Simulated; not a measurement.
# AlH3+ (doublet): wave-function methods side by side at angle H2–Al1–H3 = 73.3°, aug-cc-pVDZ, part 2 of 2

Gaussian basis; aug-cc-pVDZ, core rule «outside noble gas», up to 5 orbitals frozen. Earlier steps stand in the parts before.

## Step 8: CCSDT(Q) on UHF

Input file in.yaml:

```yaml
crystal:
  periodic: [false, false, false]
  atoms:
    - {symbol: Al, position_ang: [0.000000, -0.015607, 0.000000]}
    - {symbol: H, position_ang: [0.000000, 1.236282, -0.931431]}
    - {symbol: H, position_ang: [0.000000, 1.236282, 0.931431]}
    - {symbol: H, position_ang: [0.000000, -2.054779, 0.000000]}
basis:
  gaussian: {orbitals: aug-cc-pVDZ}
total_charge: 1
magnetization: {spin_polarized: true, initial_magnetization: 1}
correlation: {method: ccsdt_q, electrons: outside_noble_gas}
```

Run with:

```
$ dft run in.yaml --threads 1 --pin off --events-out ev --progress --plain --max-ram 2393MiB
```

Standard output:

```text
Functional definition: HF
  name "HF"
  cite "Fock, Z. Phys. 61, 126 (1930) doi:10.1007/BF01340294"
  parent pbe
  exchange = exact_x
  correlation = 0
912 factors; integrals over basis functions are off by at most 2.3e-7 eV
mean field evaluation 1: about -6617.8373 eV, gradient 6.5e0 eV
mean field evaluation 2: about -6617.8371 eV, gradient 6.5e0 eV
mean field evaluation 4: about -6618.4646 eV, gradient 6.2e-1 eV
mean field evaluation 8: about -6618.4962 eV, gradient 4.3e-1 eV
mean field evaluation 16: about -6618.3771 eV, gradient 2.4e0 eV
mean field evaluation 32: about -6618.5056 eV, gradient 6.8e-5 eV
mean field evaluation 64: about -6617.0257 eV, gradient 1.8e-1 eV
mean field evaluation 96: about -6618.5048 eV, gradient 8.4e-2 eV
mean field -6618.50558717 eV, -243.2255941442 hartree, gradient 8.4e-6 eV, S^2 0.872036; 5 other end points of the search recorded, 0 dependent functions left out
determinant -6618.50558717 eV, -243.2255941442 hartree, with singles and doubles -6620.88788999 eV, -243.3131421582 hartree
determinant -6617.02934718 eV, -243.1713433252 hartree, with singles and doubles -6619.35071891 eV, -243.2566521628 hartree
5 core orbitals not correlated: weight in the atoms' cores, before any rotation towards them, 1.000 or more for the frozen orbitals, at most 0.000 for the correlated occupied ones
reference -6618.50558717 eV, -243.2255941442 hartree; 3, 2 occupied and 46, 47 virtual orbitals, 912 factors
second order -1.59955460 eV of doubles, -0.00000000 eV of singles
cycle   1  -2.01265515 eV  change   -4.1e-1 eV  update   6.9e-2
cycle   2  -2.33456825 eV  change   -3.2e-1 eV  update   4.2e-2
cycle   3  -2.39187156 eV  change   -5.7e-2 eV  update   2.0e-2
cycle   4  -2.41414552 eV  change   -2.2e-2 eV  update   9.6e-3
cycle   5  -2.41927340 eV  change   -5.1e-3 eV  update   5.2e-3
cycle   6  -2.41953072 eV  change   -2.6e-4 eV  update   2.5e-3
cycle   7  -2.42171607 eV  change   -2.2e-3 eV  update   1.5e-3
cycle   8  -2.42272654 eV  change   -1.0e-3 eV  update   9.6e-4
cycle   9  -2.42242179 eV  change    3.0e-4 eV  update   4.2e-4
cycle  10  -2.42275893 eV  change   -3.4e-4 eV  update   1.6e-4
cycle  11  -2.42276064 eV  change   -1.7e-6 eV  update   6.4e-5
cycle  12  -2.42275233 eV  change    8.3e-6 eV  update   2.5e-5
cycle  13  -2.42272161 eV  change    3.1e-5 eV  update   1.0e-5
cycle  14  -2.42271534 eV  change    6.3e-6 eV  update   3.8e-6
cycle  15  -2.42271614 eV  change   -8.0e-7 eV  update   1.7e-6
cycle  16  -2.42271775 eV  change   -1.6e-6 eV  update   8.4e-7
cycle  17  -2.42271831 eV  change   -5.6e-7 eV  update   3.8e-7
perturbative correction -0.00143566 eV, -0.0000527597 hartree
Total energy: -6620.92974114 eV, -243.3146801595 hartree
```

Run time: 26 s. Hardware: 1 thread of Arm Neoverse N1, shared host; peak memory 0.29 GiB.

From the report: ⟨S²⟩ of the determinant 0.872 (pure doublet: 0.75); correlation -2.4242 eV; T1 0.047; largest double amplitude 0.14.

## Step 9: CASSCF and MRCISD+Q, 3 electrons in 3 orbitals

in.yaml, as its differences from that of step 8:

```diff
@@ -10,3 +10,3 @@
 total_charge: 1
-magnetization: {spin_polarized: true, initial_magnetization: 1}
-correlation: {method: ccsdt_q, electrons: outside_noble_gas}
+magnetization: {spin_polarized: false, initial_magnetization: 1}
+correlation: {method: fic_mrcisd_q, electrons: outside_noble_gas, active_space: {window: {electrons: 3, orbitals: 3}}}
```

Launched as before.

Standard output:

```text
Functional definition: HF
  name "HF"
  cite "Fock, Z. Phys. 61, 126 (1930) doi:10.1007/BF01340294"
  parent pbe
  exchange = exact_x
  correlation = 0
522 factors; integrals over basis functions are off by at most 1.1e-3 eV
mean field evaluation 1: about -6617.8243 eV, gradient 7.0e0 eV
mean field evaluation 2: about -6617.8241 eV, gradient 7.0e0 eV
mean field evaluation 4: about -6618.2293 eV, gradient 2.5e-1 eV
mean field evaluation 8: about -6618.2300 eV, gradient 3.2e-4 eV
mean field evaluation 16: about -6617.0035 eV, gradient 6.4e-6 eV
mean field evaluation 32: about -6616.7412 eV, gradient 4.2e0 eV
mean field -6618.22997937 eV, -243.2154657443 hartree, gradient 1.1e-6 eV, S^2 0.750000; 5 other end points of the search recorded, 0 dependent functions left out
reference -6618.22997937 eV, -243.2154657443 hartree; 8, 7 occupied and 46, 47 virtual orbitals, 522 factors
state -6618.96506275 eV, -243.2424795605 hartree
contracted CI cycle   1: correlation 0.00000000 eV, 0.0000000000 hartree, residual 9.40e0 eV
contracted CI cycle   2: correlation -1.79207196 eV, -0.0658574297 hartree, residual 1.96e0 eV
contracted CI cycle   3: correlation -1.87761234 eV, -0.0690009806 hartree, residual 5.61e-1 eV
contracted CI cycle   4: correlation -1.88563855 eV, -0.0692959387 hartree, residual 1.94e-1 eV
contracted CI cycle   5: correlation -1.88654439 eV, -0.0693292274 hartree, residual 6.01e-2 eV
contracted CI cycle   6: correlation -1.88663410 eV, -0.0693325244 hartree, residual 2.16e-2 eV
contracted CI cycle   7: correlation -1.88664430 eV, -0.0693328991 hartree, residual 6.80e-3 eV
contracted CI cycle   8: correlation -1.88664539 eV, -0.0693329392 hartree, residual 2.59e-3 eV
contracted CI cycle   9: correlation -1.88664555 eV, -0.0693329450 hartree, residual 9.30e-4 eV
state -6618.96506275 eV, -243.2424795605 hartree; corrected -6620.95807496 eV, -243.3157214084 hartree
Total energy: -6620.95807496 eV, -243.3157214084 hartree
```

It took 2.8 s on 1 thread of Arm Neoverse N1, shared host.

From the report: 5 determinants; active occupations 1.92, 1.00, 0.08.

## Step 10: CASSCF and NEVPT2, 3 electrons in 3 orbitals

in.yaml, as its differences from that of step 9:

```diff
@@ -11,2 +11,2 @@
 magnetization: {spin_polarized: false, initial_magnetization: 1}
-correlation: {method: fic_mrcisd_q, electrons: outside_noble_gas, active_space: {window: {electrons: 3, orbitals: 3}}}
+correlation: {method: sc_nevpt2, electrons: outside_noble_gas, active_space: {window: {electrons: 3, orbitals: 3}}}
```

Launched as before.

Standard output:

```text
Functional definition: HF
  name "HF"
  cite "Fock, Z. Phys. 61, 126 (1930) doi:10.1007/BF01340294"
  parent pbe
  exchange = exact_x
  correlation = 0
522 factors; integrals over basis functions are off by at most 1.1e-3 eV
mean field evaluation 1: about -6617.8243 eV, gradient 7.0e0 eV
mean field evaluation 2: about -6617.8241 eV, gradient 7.0e0 eV
mean field evaluation 4: about -6618.2293 eV, gradient 2.5e-1 eV
mean field evaluation 8: about -6618.2300 eV, gradient 3.2e-4 eV
mean field evaluation 16: about -6617.0035 eV, gradient 6.4e-6 eV
mean field evaluation 32: about -6616.7412 eV, gradient 4.2e0 eV
mean field -6618.22997937 eV, -243.2154657443 hartree, gradient 1.1e-6 eV, S^2 0.750000; 5 other end points of the search recorded, 0 dependent functions left out
reference -6618.22997937 eV, -243.2154657443 hartree; 8, 7 occupied and 46, 47 virtual orbitals, 522 factors
state -6618.96506275 eV, -243.2424795605 hartree
state -6618.96506275 eV, -243.2424795605 hartree; corrected -6620.40795656 eV, -243.2955049300 hartree
Total energy: -6620.40795656 eV, -243.2955049300 hartree
```

It took 2.3 s on 1 thread of Arm Neoverse N1, shared host.

From the report: 5 determinants; active occupations 1.92, 1.00, 0.08.

## Step 11: Full CI

in.yaml, as its differences from that of step 10:

```diff
@@ -11,2 +11,2 @@
 magnetization: {spin_polarized: false, initial_magnetization: 1}
-correlation: {method: sc_nevpt2, electrons: outside_noble_gas, active_space: {window: {electrons: 3, orbitals: 3}}}
+correlation: {method: fci, electrons: outside_noble_gas}
```

Launched as before.

Standard output:

```text
Functional definition: HF
  name "HF"
  cite "Fock, Z. Phys. 61, 126 (1930) doi:10.1007/BF01340294"
  parent pbe
  exchange = exact_x
  correlation = 0
912 factors; integrals over basis functions are off by at most 2.3e-7 eV
mean field evaluation 1: about -6617.8243 eV, gradient 7.0e0 eV
mean field evaluation 2: about -6617.8241 eV, gradient 7.0e0 eV
mean field evaluation 4: about -6618.2294 eV, gradient 2.5e-1 eV
mean field evaluation 8: about -6618.2300 eV, gradient 3.2e-4 eV
mean field evaluation 16: about -6617.0035 eV, gradient 6.3e-6 eV
mean field evaluation 32: about -6616.7412 eV, gradient 4.2e0 eV
mean field -6618.23000661 eV, -243.2154667454 hartree, gradient 1.2e-6 eV, S^2 0.750000; 5 other end points of the search recorded, 0 dependent functions left out
mean field evaluation 64: about -6617.1587 eV, gradient 9.2e-1 eV
determinant -6618.23000661 eV, -243.2154667454 hartree, with singles and doubles -6620.89651321 eV, -243.3134590554 hartree
determinant -6617.00354741 eV, -243.1703952013 hartree, with singles and doubles -6619.34669657 eV, -243.2565043446 hartree
5 core orbitals not correlated: weight in the atoms' cores, before any rotation towards them, 1.000 or more for the frozen orbitals, at most 0.000 for the correlated occupied ones
reference -6618.23000661 eV, -243.2154667454 hartree; 3, 2 occupied and 46, 47 virtual orbitals, 912 factors
state -6620.93019750 eV, -243.3146969305 hartree
Total energy: -6620.93019750 eV, -243.3146969305 hartree
```

Wall time 2.2 min (1 thread of Arm Neoverse N1, shared host); peak memory 0.77 GiB.

From the report: 5,503,856 determinants, symmetry B2.

## Step 12: How many determinants matter

Natural occupations of the FCI state about the gap (report; correlated orbitals 1 to 10): 1.943, 1.890, 0.997, 0.083, 0.018, 0.018, 0.011, 0.008, 0.007, 0.005. The count of effectively unpaired electrons, Σ n²(2 − n)², is 1.08; a single determinant of this spin has 1.

## Step 13: The ladder

The yardstick is full CI for this spin, exact in this basis with these frozen cores. Rows without a time come out of other runs: HF, MP2 and CCSD of CCSD(T), CCSDT of CCSDT(Q), CASSCF and MRCISD of the multireference runs.

Differences are taken before rounding.

```csv
method,energy from the lowest RHF (meV),from FCI (meV),time
RHF,0.0,+2700.2,
UHF,-275.6,+2424.6,
RMP2,-1934.6,+765.7,
UMP2,-1875.1,+825.1,
CISD,-2542.4,+157.8,2.3 s
RCCSD,-2628.9,+71.3,
UCCSD,-2633.1,+67.1,
RCCSD(T),-2677.6,+22.7,3 s
UCCSD(T),-2676.4,+23.8,2.8 s
BCCD(T),-2677.9,+22.3,3.5 s
RCCSDT,-2698.3,+1.9,
UCCSDT,-2698.3,+1.9,
RCCSDT(Q),-2699.7,+0.5,28 s
UCCSDT(Q),-2699.8,+0.5,26 s
CASSCF pair,-735.1,+1965.1,
NEVPT2 pair,-2178.0,+522.2,2.3 s
MRCISD pair,-2621.7,+78.5,
MRCISD+Q pair,-2728.1,-27.9,2.8 s
FCI,-2700.2,0,2.2 min
```

Among the levels timed on like hardware and quicker than the yardstick, those that no quicker one beats, quickest first: NEVPT2 pair (2.3 s, +522.2 meV); CISD (2.3 s, +157.8 meV); MRCISD+Q pair (2.8 s, -27.9 meV); UCCSD(T) (2.8 s, +23.8 meV); RCCSD(T) (3 s, +22.7 meV); BCCD(T) (3.5 s, +22.3 meV); UCCSDT(Q) (26 s, +0.5 meV).

## Step 14: Summary of results

The summary covers parts 1 to 2.

| quantity | value |
| --- | --- |
| FCI below the RHF energy | -2.7002 eV |
| RMP2 from FCI | +765.7 meV |
| UMP2 from FCI | +825.1 meV |
| RCCSD from FCI | +71.3 meV |
| RCCSD(T) from FCI | +22.7 meV |
| UCCSD(T) from FCI | +23.8 meV |
| RCCSDT(Q) from FCI | +0.5 meV |
| UCCSDT(Q) from FCI | +0.5 meV |
| NEVPT2 pair from FCI | +522.2 meV |
| MRCISD+Q pair from FCI | -27.9 meV |
| levels within 1 kcal/mol (43 meV) | RCCSD(T), UCCSD(T), BCCD(T), RCCSDT, UCCSDT, RCCSDT(Q), UCCSDT(Q), MRCISD+Q pair |
| T1 diagnostic | 0.031 |
| effectively unpaired electrons | 1.08 |

What this shows: RCCSD(T) misses by +22.7 meV, 0.8 % of the correlation energy. MRCISD+Q pair falls below full CI: the +Q correction isn't variational, and the cores differ from full CI's. One determinant dominates. Of the multireference levels listed MRCISD+Q pair comes nearest in total energy (-27.9 meV), which doesn't show that its space is the better one. These misses are within one basis, not against nature; the frozen cores of restricted and unrestricted runs differ, which can shift their rows.

UCCSDT(Q) reaches 0.5 meV from the reference in 26 s, where FCI took 2.2 min; the quickest level in the cost chart, NEVPT2 pair, takes 2.3 s and misses by 522.2 meV.
